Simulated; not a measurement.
In HSE06 in a plane-wave PAW code, PbO2 in the rutile structure (P4_2/mnm) relaxes to a = 4.976 Å, c = 3.359 Å. Pb has 6 nearest neighbours from 2.16 Å (octahedral); O has 3 nearest neighbours from 2.16 Å (trigonal planar).

The Kohn–Sham gap is 0.28 eV (indirect). The valence maximum lies at R and the conduction minimum at Γ. Gap from HSE06 with spin–orbit coupling: 0.30 eV (at the special points and the edges found without it).

The bulk modulus is 1420 kbar. Bader charges are Pb +2.25, O -1.13 e.

Measured, for comparison: a (Å) 4.958 [room temperature; as given in Zenji Hiroi, Progress in Solid State Chemistry (2015), arXiv:1503.02262] against 4.976; c (Å) 3.388 [room temperature; as given in Zenji Hiroi, Progress in Solid State Chemistry (2015), arXiv:1503.02262] against 3.359. The calculation is for a static lattice.

Symmetry was held in the HSE06 relaxation. The hybrid was solved on a coarse mesh, the path and, where they were found, the r²SCAN edge points; its band edges are the extreme levels among these. Spin–orbit coupling is left out wherever it is not named.

Potentials: the later of the program's two PAW sets.
